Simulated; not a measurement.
A run. Input:

Input:
```yaml
crystal:
  lattice:
    - [2.7015108564, 1.5597180202, 4.3097210083]
    - [-2.7015108564, 1.5597180202, 4.3097210083]
    - [0.0, -3.1194360403, 4.3097210083]
  atoms:
    - { symbol: La, position: [0.25, 0.25, 0.25], spin: 0.0 }
    - { symbol: La, position: [0.75, 0.75, 0.75], spin: 0.0 }
    - { symbol: O, position: [0.1974445996, 0.3025554004, 0.75], spin: 0.05 }
    - { symbol: O, position: [0.75, 0.1974445996, 0.3025554004], spin: 0.05 }
    - { symbol: O, position: [0.3025554004, 0.75, 0.1974445996], spin: 0.05 }
    - { symbol: O, position: [0.8025554004, 0.6974445996, 0.25], spin: 0.05 }
    - { symbol: O, position: [0.25, 0.8025554004, 0.6974445996], spin: 0.05 }
    - { symbol: O, position: [0.6974445996, 0.25, 0.8025554004], spin: 0.05 }
    - { symbol: Co, position: [0.0, 0.0, 0.0], spin: 1.02 }
    - { symbol: Co, position: [0.5, 0.5, 0.5], spin: 1.02 }
kpoints:
  mp_grid: { grid: [9, 9, 9] }
  band_path:
    path:
      - [[0.0, 0.0, 0.0], [0.5, 0.5, 0.5], [0.7460155691, 0.2539844309, 0.5]]  # Γ-T-H_2
      - [[0.5, -0.2539844309, 0.2539844309], [0.5, 0.0, 0.0], [0.0, 0.0, 0.0], [0.3769922154, -0.3769922154, 0.0]]  # H_0-L-Γ-S_0
      - [[0.6230077846, 0.0, 0.3769922154], [0.5, 0.0, 0.5], [0.0, 0.0, 0.0]]  # S_2-F-Γ
    npoints: 16
basis: { xc_grid: 2 }
hamiltonian:
  xc: pbesol
  pseudopotentials: { kind: paw }
magnetization: { spin_polarized: true }
scf:
  n_extra_bands: 22
  convergence: { dr2_threshold: 0.0000000001 }
  occupations: { method: gaussian, width: 0.05 }
checkpoint: { write: metal.run }
output:
  forces: true
  stress: true
  eigenvalues: true
  cutoff_correction: 700 eV
  dos:
    e_range: [-15.0, 12.0]
    de: 0.05
    nscf_kmesh: { grid: [14, 14, 14] }
    projected: { site_lists: { cell: [Co, La, O] } }
```

Output (shortened):

```
La: projections on atomic orbitals take those of the free atom [Kr 4d10] 4f0 5s2 5p6 5d1 6s2, of charge +0.00 (hamiltonian.pseudopotentials.projection_atoms) …
Pseudopotential: La, paw, valence charge 11
Pseudopotential: O, paw, valence charge 6
Pseudopotential: Co, paw, valence charge 17
Functional definition: PBEsol
Crystal: 10 atoms, lattice volume = 108.957 Å³
Basis set: ecut = 420 eV, 2109 PW (Γ), exchange–correlation on 72×72×72 points (8 copies of the dense FFT grid, shifted against one another)
Bands: 68, of which v1, the nominal top of the filled ones, is band 46 counted from 1 (45 counted from 0)
Symmetry: 12 space group operations
Space group: R-3c (ITA 167), of the structure as read, at distance tolerance 4.8e-5 Å
k-points: 85 of 729
Starting moments: Σ|m| = 2.34 μB on 8 of 10 sites
SCF iter   1: F=—  HF=-25874.976631 eV  |F-HF|=—  |Δ(HF+E_count)|=         —  Δρ=7.26e-2 (↑6.46e-2 ↓7.26e-2)  dr2=1.93e1  dr2_m=4.50e-1  M=1.157 μB ∫|m|=1.442 μB  β_m=0.30  ethr=3.10e-3  ⟨swp⟩=4.7  Hψ=41492  notcnv=0  defer=45
Mixer restart at iter 1: flushing history
preconditioner: auto → Kerker (q_TF=auto, 2.652 Å⁻¹)
spin=Collinear: Kerker preconditioning applied to the charge; magnetization (m = ρ↑ − ρ↓) channel mixes plain (no charge-response kernel on spin).
SCF iter   2: F=—  HF=-25872.017309 eV  |F-HF|=—  |Δ(HF+E_count)|=    2.96e0  Δρ=3.03e-2 (↑3.03e-2 ↓2.82e-2)  dr2=2.68e0  dr2_m=2.58e-2  M=1.853 μB ∫|m|=1.946 μB  β_m=0.37  ethr=3.10e-3  ⟨swp⟩=2.4  Hψ=18902  notcnv=0  defer=2825
SCF iter   3: F=—  HF=-25876.999693 eV  |F-HF|=—  |Δ(HF+E_count)|=    4.98e0  Δρ=1.75e-2 (↑1.59e-2 ↓1.75e-2)  dr2=3.88e-1  dr2_m=4.57e-2  M=2.059 μB ∫|m|=2.148 μB  β_m=0.57  ethr=2.91e-3  ⟨swp⟩=2.8  Hψ=17310  notcnv=0  defer=2825
SCF iter   4: F=—  HF=-25880.839025 eV  |F-HF|=—  |Δ(HF+E_count)|=    3.84e0  Δρ=1.27e-2 (↑1.27e-2 ↓8.24e-3)  dr2=1.95e-1  dr2_m=5.13e-2  M=2.201 μB ∫|m|=2.302 μB  β_m=0.62  ethr=4.22e-4  ⟨swp⟩=2.9  Hψ=18376  notcnv=0  defer=2808
SCF iter   5: F=—  HF=-25881.435317 eV  |F-HF|=—  |Δ(HF+E_count)|=   5.96e-1  Δρ=8.16e-3 (↑4.66e-3 ↓8.16e-3)  dr2=6.96e-2  dr2_m=2.78e-2  M=2.285 μB ∫|m|=2.400 μB  β_m=0.81  ethr=2.12e-4  ⟨swp⟩=2.0  Hψ=18334  notcnv=0  defer=2808
SCF iter   6: F=—  HF=-25881.425788 eV  |F-HF|=—  |Δ(HF+E_count)|=   9.53e-3  Δρ=5.54e-3 (↑5.54e-3 ↓1.76e-3)  dr2=1.98e-2  dr2_m=1.03e-2  M=2.364 μB ∫|m|=2.484 μB  β_m=0.90  ethr=7.57e-5  ⟨swp⟩=2.2  Hψ=17904  notcnv=0  defer=2810
SCF iter   7: F=—  HF=-25881.421314 eV  |F-HF|=—  |Δ(HF+E_count)|=   4.47e-3  Δρ=1.79e-3 (↑1.79e-3 ↓1.11e-3)  dr2=6.88e-3  dr2_m=1.48e-4  M=2.381 μB ∫|m|=2.507 μB  β_m=0.95  ethr=2.15e-5  ⟨swp⟩=2.6  Hψ=18162  notcnv=0  defer=2786
SCF iter   8: F=—  HF=-25881.421244 eV  |F-HF|=—  |Δ(HF+E_count)|=   6.98e-5  Δρ=1.22e-3 (↑1.22e-3 ↓7.06e-4)  dr2=1.79e-3  dr2_m=7.03e-4  M=2.383 μB ∫|m|=2.508 μB  β_m=0.86  ethr=7.48e-6  ⟨swp⟩=2.0  Hψ=13452  notcnv=0  defer=2786
SCF iter  16: F=-25881.420650 eV  HF=-25881.420650 eV  |F-HF|=3.64e-12  |Δ(HF+E_count)|=  7.28e-12  Δρ=7.70e-8 (↑7.70e-8 ↓2.02e-8)  dr2=5.96e-12  dr2_m=1.18e-12  M=2.389 μB ∫|m|=2.516 μB  ethr=1.00e-12  ⟨swp⟩=9.7  Hψ=55754  notcnv=0
SCF 1 converged in 16 iterations: F = -25881.420650 eV  dr2 = 5.96e-12
Crystal: 10 atoms, lattice volume = 108.957 Å³
Starting moments: Σ|m| = 2.34 μB on 8 of 10 sites; this step starts from the density that it was given
iter 1 solved again at ethr=1.00e-12 eV; its pass at ethr=1.09e-6 eV (dr2=5.89e-12 eV) is discarded
SCF iter   1: F=—  HF=-25881.420650 eV  |F-HF|=—  |Δ(HF+E_count)|=         —  Δρ=7.68e-8 (↑7.68e-8 ↓2.00e-8)  dr2=5.89e-12  dr2_m=1.19e-12  M=2.389 μB ∫|m|=2.516 μB  ethr=1.00e-12  ⟨swp⟩=1.0  Hψ=45647  notcnv=0
preconditioner: auto → Kerker (q_TF=auto, 2.652 Å⁻¹)
spin=Collinear: Kerker preconditioning applied to the charge; magnetization (m = ρ↑ − ρ↓) channel mixes plain (no charge-response kernel on spin).
SCF iter   2: F=—  HF=-25881.414834 eV  |F-HF|=—  |Δ(HF+E_count)|=   5.82e-3  Δρ=5.08e-3 (↑3.99e-3 ↓5.08e-3)  dr2=6.31e-2  dr2_m=1.56e-3  M=0.034 μB ∫|m|=0.098 μB  ethr=1.09e-6  ⟨swp⟩=2.1  Hψ=54080  notcnv=0
SCF iter   3: F=—  HF=-25881.406989 eV  |F-HF|=—  |Δ(HF+E_count)|=   7.85e-3  Δρ=7.57e-4 (↑6.52e-4 ↓7.57e-4)  dr2=6.94e-4  dr2_m=1.75e-4  M=0.102 μB ∫|m|=0.127 μB  ethr=1.09e-6  ⟨swp⟩=2.3  Hψ=33480  notcnv=0
an SCF towards the filling of the open d shells in which the orbitals that avoid the neighbouring atoms hold both spins ahead of the others, with the run's …
NSCF: frozen V_eff on 115 k-points
NSCF: frozen V_eff on 288 k-points
SCF converged after 16 iterations
Magnetization: 2.3887 μB (47.1943 up, 44.8057 down)
Absolute magnetization: 2.5244 μB (∫|ρ↑−ρ↓|, with the PAW one-centre terms)
Spin contamination: 0.0401 ħ² per cell (⟨S²⟩ above its minimum at these occupations)
Per-site moments (μB) at R_I (Å): [(0.003961527031410014, 0.9972405658537209), (0.003961527031410188, 0.9972405658537206), (0.036702785810694166, 0.7906892686004698), (0.036702785810694215, 0.7906892686004696), (0.0367027858106942, 0.7906892686004695), …
Free energy (F): -25881.420650 eV
Harris-Foulkes:  -25881.420650 eV  (|F-HF|=3.64e-12)
Internal energy: -25881.409134 eV  (E = F + TS)
E sigma→0 (E₀):  -25881.414892 eV
Entropy (-TS):   -0.011516 eV (-1.152 meV/atom)
Estimated correction to a cutoff of 700 eV: -0.048249 eV
Fermi energy:    14.160418 eV
--- Per-component energies (eV) ---
  E_band       = -471.802996
  E_kinetic    = 2336.825877
  E_local      = -9784.572124  (includes V_loc(G=0)·N_el)
  E_nonlocal   = 1398.706585
  E_hartree    = 4075.215521
  E_xc         = -1031.499098
  E_vxc        = -1267.612886  (∫ρ·V_xc dr)
  E_paw        = -14530.840520  (= ΣΔE_a)
  E_vpaw       = -1305.596176  (= ΣTr[D̂ρ^β])
  E_aug_tail   = 0.014437  (compensation charges beyond the density's cutoff)
  E_ewald      = -8346.187397
  E_core_change = 0.927585  (= ΣΔE_core)
  E_smearing   = -0.011516  (= −TS)
  E_closure    = 0.000000  (closes the sum)
  Σ components = -25881.420650   (vs F -25881.420650, Δ=0.00e0)
  [band-id]    e_kinetic+e_local+e_nonlocal+2·e_hartree+e_vxc+e_vpaw+e_augmentation_tail = -471.803244   (vs E_band -471.802996, Δ=-2.48e-4)
--- Forces (eV/Å), atoms counted from 1 ---
  atom   1  La     0.00000000     0.00000000     0.00000000
  atom   2  La     0.00000000     0.00000000     0.00000000
  atom   3  O     -0.00008693     0.00000000     0.00000000
  atom   4  O      0.00004347    -0.00007528     0.00000000
  atom   5  O      0.00004347     0.00007528     0.00000000
  atom   6  O      0.00008693     0.00000000     0.00000000
  atom   7  O     -0.00004347     0.00007528     0.00000000
  atom   8  O     -0.00004347    -0.00007528     0.00000000
  atom   9  Co     0.00000000     0.00000000     0.00000000
  atom  10  Co     0.00000000     0.00000000     0.00000000
  max |Σ_I F_I| component: 5.64e-18 eV/Å
--- Stress (GPa, compression-positive) ---
       -0.024742       0.000000       0.000000
        0.000000      -0.024742       0.000000
        0.000000       0.000000      -0.019258
  P = ⅓ Tr σ = -0.0229 GPa (-0.229 kbar)
--- Band table (eV; the first three rows and the last of 170) ---
  k-point 0 ↑: bands = ["-81.7081", "-81.7080", "-45.1852", "-45.1841", "-45.0792", "-45.0792", "-45.0779", "-45.0779", "-17.2229", "-16.9523", "-5.1113", "-4.1974", "-4.1974", "-4.0902", "-4.0902", "-3.9049", "-1.4793", "-1.0770", "-1.0770", "-0.8065", …
  k-point 1 ↑: bands = ["-81.7080", "-81.7080", "-45.1852", "-45.1841", "-45.0792", "-45.0792", "-45.0780", "-45.0780", "-17.2136", "-16.9594", "-5.1566", "-4.3471", "-4.2182", "-4.0966", "-4.0551", "-3.8896", "-1.4191", "-1.0978", "-0.9531", "-0.7269", …
  k-point 2 ↑: bands = ["-81.7080", "-81.7080", "-45.1851", "-45.1842", "-45.0791", "-45.0791", "-45.0781", "-45.0781", "-17.1872", "-16.9802", "-5.2471", "-4.6316", "-4.2549", "-4.1545", "-3.9991", "-3.8844", "-1.2779", "-1.0843", "-0.6480", "-0.6015", …
  k-point 84 ↓: bands = ["-80.4396", "-80.4396", "-43.8910", "-43.8909", "-43.8705", "-43.8705", "-43.8701", "-43.8701", "-17.0778", "-17.0641", "-5.0696", "-5.0565", "-4.3825", "-4.3067", "-4.0581", "-4.0071", "-0.6424", "-0.5821", "-0.3807", "-0.3773", …
```

Cost: about 8 core-minutes (a rough figure) on shared cores.

The workflow started from an entry of the Crystallography Open Database (COD), which files this formula under 3 space groups. Its standing as an ambient phase is unchecked. The PBEsol relaxation kept the symmetry of its start; its stability against distortions is not shown here. Magnetic state: ferromagnetic, chosen from 5 collinear starts compared on coarse meshes (ties went to the first, and starts can fall back to one state), not a proven ground state. No Hubbard U is applied. The measured gap is 0.30 eV (temperature not stated; sources disagree; as given in Jiangang He, Cesare Franchini, Physical Review B (2012), arXiv:1209.0486), which this level misses. Scalar-relativistic: spin–orbit coupling is off unless named, which matters more the heavier the elements.

Potentials: the later of the program's two PAW sets.

The program is a plane-wave DFT code.
